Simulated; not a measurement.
# C₄H₅FS: a spread of methods and bases

Aim: run C₄H₅FS under a spread of inputs, and see what each costs and gives.

Computed with an electronic-structure code, Gaussian basis. Level: the settings change from run to run.

### Step 1. The geometry

The geometry comes from an earlier relaxation with PBE0-D4 in a triple-zeta def2 set; it is a stationary point, not always the lowest conformer.

11 atoms, charge 0, spin multiplicity 1.

Atoms are counted from 1 here; the program's logs count them from 0.

Bond lengths: F1–C2 1.346 Å, C2–C3 1.320 Å, C2–H7 1.082 Å, C3–C4 1.503 Å, C3–S6 1.761 Å, C4–C5 1.541 Å, C4–H8 1.092 Å, C4–H9 1.092 Å, C5–S6 1.833 Å, C5–H10 1.089 Å, C5–H11 1.089 Å. Angles: F1–C2–C3 120.2°, F1–C2–H7 113.4°, C3–C2–H7 126.4°, C2–C3–C4 132.6°, C2–C3–S6 131.6°, C4–C3–S6 95.8°, C3–C4–C5 95.2°, C3–C4–H8 113.0°, C3–C4–H9 113.4°, C5–C4–H8 113.4°, C5–C4–H9 113.8°, H8–C4–H9 107.9°, C4–C5–S6 91.6°, C4–C5–H10 115.1°, C4–C5–H11 114.8°, S6–C5–H10 112.4°, S6–C5–H11 112.2°, H10–C5–H11 109.7° and more.

### Step 2. B3LYP5/aug-cc-pVDZ

File in.yaml:

```yaml
crystal:
  periodic: [false, false, false]
  atoms:
    - {symbol: F, position_ang: [-2.648853, -0.633654, 0.080411]}
    - {symbol: C, position_ang: [-1.906981, 0.479005, -0.074028]}
    - {symbol: C, position_ang: [-0.588986, 0.407248, -0.050511]}
    - {symbol: C, position_ang: [0.364654, -0.741309, 0.121719]}
    - {symbol: C, position_ang: [1.639034, 0.112834, -0.024504]}
    - {symbol: S, position_ang: [0.651630, 1.644957, -0.221001]}
    - {symbol: H, position_ang: [-2.498222, 1.374989, -0.210339]}
    - {symbol: H, position_ang: [0.277026, -1.225269, 1.096814]}
    - {symbol: H, position_ang: [0.259575, -1.510560, -0.646100]}
    - {symbol: H, position_ang: [2.279204, 0.141059, 0.855601]}
    - {symbol: H, position_ang: [2.237117, -0.106300, -0.907561]}
basis:
  gaussian: {orbitals: aug-cc-pVDZ}
hamiltonian: {xc: {name: B3LYP5}}
output: {forces: true}
```

Run with:

```sh
dft run in.yaml --threads 4 --pin off --events-out ev --progress --plain --max-ram 10444MiB
```

The log of the run, shortened:

```text
Functional definition: B3LYP5
  name "B3LYP5"
  cite "Stephens, Devlin, Chabalowski & Frisch, J. Phys. Chem. 98, 11623 (1994) doi:10.1021/j100096a001"
  cite "Becke, Phys. Rev. A 38, 3098 (1988) doi:10.1103/PhysRevA.38.3098"
  cite "Lee, Yang & Parr, Phys. Rev. B 37, 785 (1988) doi:10.1103/PhysRevB.37.785"
  cite "Vosko, Wilk & Nusair, Can. J. Phys. 58, 1200 (1980) doi:10.1139/p80-159"
[...]
1864 factors; integrals over basis functions are off by at most 5.4e-4 eV
[...]
mean field -17776.16059013 eV, -653.2618525728 hartree, gradient 8.2e-5 eV, S^2 0.000000; 0 other end points of the search recorded, 0 dependent functions left out
[...]
reference -17776.16095005 eV, -653.2618657996 hartree; 27, 27 occupied and 160, 160 virtual orbitals, 1864 factors
Total energy: -17776.16095005 eV, -653.2618657996 hartree
Atom 0 at    -2.648853    -0.633654     0.080411 Å, force    -0.510757    -0.732922     0.102338 eV/Å
Atom 1 at    -1.906981     0.479005    -0.074028 Å, force    -0.089040     0.605361    -0.088237 eV/Å
Atom 2 at    -0.588986     0.407248    -0.050511 Å, force     0.010298    -0.290631     0.042997 eV/Å
Atom 3 at     0.364654    -0.741309     0.121719 Å, force    -0.003339    -0.274529     0.043330 eV/Å
Atom 4 at     1.639034     0.112834    -0.024504 Å, force     0.367799    -0.295524     0.033258 eV/Å
Atom 5 at     0.651630     1.644957    -0.221001 Å, force     0.153848     1.145639    -0.154266 eV/Å
Atom 6 at    -2.498222     1.374989    -0.210339 Å, force    -0.149452     0.186349    -0.028289 eV/Å
Atom 7 at     0.277026    -1.225269     1.096814 Å, force    -0.023914    -0.116295     0.199761 eV/Å
Atom 8 at     0.259575    -1.510560    -0.646100 Å, force    -0.027622    -0.171812    -0.154536 eV/Å
Atom 9 at     2.279204     0.141059     0.855601 Å, force     0.139415    -0.001837     0.183633 eV/Å
Atom 10 at     2.237117    -0.106300    -0.907561 Å, force     0.132764    -0.053799    -0.179990 eV/Å
Dipole moment:     0.340896    -0.127057     0.016284 e Å
```

Run time: 3.3 s. Hardware: 4 threads, shared host; peak memory 0.62 GiB.

Largest force 1.166 eV/Å, dipole 1.75 D.

### Step 3. BHLYP/STO-3G

Options: coordinates scaled by 0.92.

File in.yaml:

```yaml
crystal:
  periodic: [false, false, false]
  atoms:
    - {symbol: F, position_ang: [-2.436945, -0.582962, 0.073978]}
    - {symbol: C, position_ang: [-1.754423, 0.440684, -0.068106]}
    - {symbol: C, position_ang: [-0.541867, 0.374669, -0.046471]}
    - {symbol: C, position_ang: [0.335481, -0.682005, 0.111981]}
    - {symbol: C, position_ang: [1.507911, 0.103807, -0.022544]}
    - {symbol: S, position_ang: [0.599500, 1.513361, -0.203321]}
    - {symbol: H, position_ang: [-2.298364, 1.264990, -0.193512]}
    - {symbol: H, position_ang: [0.254864, -1.127247, 1.009069]}
    - {symbol: H, position_ang: [0.238809, -1.389715, -0.594412]}
    - {symbol: H, position_ang: [2.096867, 0.129775, 0.787153]}
    - {symbol: H, position_ang: [2.058148, -0.097796, -0.834956]}
basis:
  gaussian: {orbitals: STO-3G}
hamiltonian: {xc: {name: BHLYP}}
output: {forces: true}
```

The command is unchanged.

The log of the run, shortened:

```text
Functional definition: BHLYP
  name "BHLYP"
  cite "Becke, J. Chem. Phys. 98, 1372 (1993) doi:10.1063/1.464304"
  cite "Becke, Phys. Rev. A 38, 3098 (1988) doi:10.1103/PhysRevA.38.3098"
  cite "Lee, Yang & Parr, Phys. Rev. B 37, 785 (1988) doi:10.1103/PhysRevB.37.785"
[...]
526 factors; integrals over basis functions are off by at most 3.9e-5 eV
[...]
mean field -17562.99985407 eV, -645.4283400083 hartree, gradient 6.9e-5 eV, S^2 0.000000; 0 other end points of the search recorded, 0 dependent functions left out
[...]
reference -17562.99997520 eV, -645.4283444598 hartree; 27, 27 occupied and 12, 12 virtual orbitals, 526 factors
Total energy: -17562.99997520 eV, -645.4283444598 hartree
Atom 0 at    -2.436945    -0.582962     0.073978 Å, force    -6.340312    -8.609524     1.186705 eV/Å
Atom 1 at    -1.754423     0.440684    -0.068106 Å, force    -3.710796     2.738703    -0.426772 eV/Å
Atom 2 at    -0.541867     0.374669    -0.046471 Å, force     2.723637     1.865975    -0.207014 eV/Å
Atom 3 at     0.335481    -0.682005     0.111981 Å, force    -0.038192    -3.835357     0.556326 eV/Å
Atom 4 at     1.507911     0.103807    -0.022544 Å, force     2.821232     0.657036    -0.108527 eV/Å
Atom 5 at     0.599500     1.513361    -0.203321 Å, force     1.981297     9.492729    -1.276309 eV/Å
Atom 6 at    -2.298364     1.264990    -0.193512 Å, force    -2.671505     5.149572    -0.772849 eV/Å
Atom 7 at     0.254864    -1.127247     1.009069 Å, force    -0.336744    -2.355589     4.179794 eV/Å
Atom 8 at     0.238809    -1.389715    -0.594412 Å, force    -0.413464    -3.561205    -3.211293 eV/Å
Atom 9 at     2.096867     0.129775     0.787153 Å, force     3.082217    -0.248413     3.768763 eV/Å
Atom 10 at     2.058148    -0.097796    -0.834956 Å, force     2.902631    -1.293928    -3.688825 eV/Å
Dipole moment:     0.178341    -0.029573     0.004228 e Å
```

Run time: 0.6 s. Hardware: 4 threads, shared host; peak memory 0.57 GiB.

Largest force 10.758 eV/Å, dipole 0.87 D.

### Step 4. RPA/6-31G*

This run has high accuracy, the search for lower states set to full.

File in.yaml:

```yaml
crystal:
  periodic: [false, false, false]
  atoms:
    - {symbol: F, position_ang: [-2.648853, -0.633654, 0.080411]}
    - {symbol: C, position_ang: [-1.906981, 0.479005, -0.074028]}
    - {symbol: C, position_ang: [-0.588986, 0.407248, -0.050511]}
    - {symbol: C, position_ang: [0.364654, -0.741309, 0.121719]}
    - {symbol: C, position_ang: [1.639034, 0.112834, -0.024504]}
    - {symbol: S, position_ang: [0.651630, 1.644957, -0.221001]}
    - {symbol: H, position_ang: [-2.498222, 1.374989, -0.210339]}
    - {symbol: H, position_ang: [0.277026, -1.225269, 1.096814]}
    - {symbol: H, position_ang: [0.259575, -1.510560, -0.646100]}
    - {symbol: H, position_ang: [2.279204, 0.141059, 0.855601]}
    - {symbol: H, position_ang: [2.237117, -0.106300, -0.907561]}
basis:
  gaussian: {orbitals: "6-31G*"}
hamiltonian: {xc: {name: r2SCAN}}
correlation: {method: rpa}
accuracy: high
scf: {lower_state_search: full}
```

The command is unchanged.

The log of the run, shortened:

```text
Functional definition: r2SCAN
  name "r2SCAN"
  cite "Furness, Kaplan, Ning, Perdew & Sun, J. Phys. Chem. Lett. 11, 8208 (2020) doi:10.1021/acs.jpclett.0c02405"
  cite "Furness, Kaplan, Ning, Perdew & Sun, J. Phys. Chem. Lett. 11, 9248 (2020) doi:10.1021/acs.jpclett.0c03077"
  parent r2scan
[...]
2417 factors; integrals over basis functions are off by at most 4.8e-9 eV
[...]
mean field -17775.17801164 eV, -653.2257434793 hartree, gradient 3.5e-8 eV, S^2 0.000000; 0 other end points of the search recorded, 0 dependent functions left out
10 core orbitals not correlated: weight in the atoms' cores, before any rotation towards them, 1.000 or more for the frozen orbitals, at most 0.000 for the correlated occupied ones
reference -17721.08807001 eV, -651.2379747878 hartree; 17, 17 occupied and 77, 77 virtual orbitals, 2417 factors
Total energy: -17753.92495719 eV, -652.4447081344 hartree
```

Run time: 5.5 s. Hardware: 4 threads, shared host; peak memory 0.57 GiB.

### Step 5. B3LYP/ANO-RCC-VTZP

Options: atoms shaken by 0.08 Å, relativity set to scalar.

File in.yaml:

```yaml
crystal:
  periodic: [false, false, false]
  atoms:
    - {symbol: F, position_ang: [-2.702452, -0.547024, 0.024441]}
    - {symbol: C, position_ang: [-1.823709, 0.440656, 0.094457]}
    - {symbol: C, position_ang: [-0.539828, 0.422538, -0.034921]}
    - {symbol: C, position_ang: [0.385278, -0.638573, 0.081828]}
    - {symbol: C, position_ang: [1.676508, 0.050398, 0.104488]}
    - {symbol: S, position_ang: [0.689296, 1.637785, -0.306063]}
    - {symbol: H, position_ang: [-2.447485, 1.374032, -0.199913]}
    - {symbol: H, position_ang: [0.375347, -1.183780, 1.082235]}
    - {symbol: H, position_ang: [0.159770, -1.407938, -0.493208]}
    - {symbol: H, position_ang: [2.167046, 0.115627, 0.724166]}
    - {symbol: H, position_ang: [2.261777, -0.129919, -1.061937]}
basis:
  gaussian: {orbitals: ANO-RCC-VTZP}
hamiltonian: {xc: {name: B3LYP}, pseudopotentials: {relativity: scalar}}
```

The command is unchanged.

The log of the run, shortened:

```text
Functional definition: B3LYP
  name "B3LYP"
  cite "Stephens, Devlin, Chabalowski & Frisch, J. Phys. Chem. 98, 11623 (1994) doi:10.1021/j100096a001"
  cite "Becke, Phys. Rev. A 38, 3098 (1988) doi:10.1103/PhysRevA.38.3098"
  cite "Lee, Yang & Parr, Phys. Rev. B 37, 785 (1988) doi:10.1103/PhysRevB.37.785"
  cite "Vosko, Wilk & Nusair, Can. J. Phys. 58, 1200 (1980) doi:10.1139/p80-159"
[...]
1686 factors; their error is unknown
[...]
mean field -17813.51871303 eV, -654.6347382670 hartree, gradient 4.1e-5 eV, S^2 0.000000; 0 other end points of the search recorded, 0 dependent functions left out
reference -17813.51905437 eV, -654.6347508111 hartree; 27, 27 occupied and 227, 227 virtual orbitals, 1686 factors
Total energy: -17813.51905437 eV, -654.6347508111 hartree
Relativity: scalar
```

Wall time 4.1 s (4 threads, shared host); peak memory 0.71 GiB.

[end of part 1 of 2]
